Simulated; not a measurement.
### Question
KCl (rock salt, Fm-3m) is relaxed with DFT-PBE with PAW potentials. What lattice parameters of the conventional cell result?

### Answer
a = 6.382 Å.

### Question
Is it a metal or does it have a gap at this level?

### Answer
A gap of 5.05 eV, direct.

Measured, for comparison: gap (eV) 8.50 [temperature not stated; as given in David Koller, Peter Blaha, Fabien Tran, Journal of Physics Condensed Matter (2013), arXiv:1304.4470] against 5.05; a (Å) 6.248 [0 K or low temperature; as given in Klaus Doll, Hermann Stoll, Physical review. B, Condensed matter (1997), arXiv:cond-mat/9707218] against 6.382. The calculation is for a static lattice.

Symmetry was held in the PBE relaxation.

Potentials: the later of the program's two PAW sets.
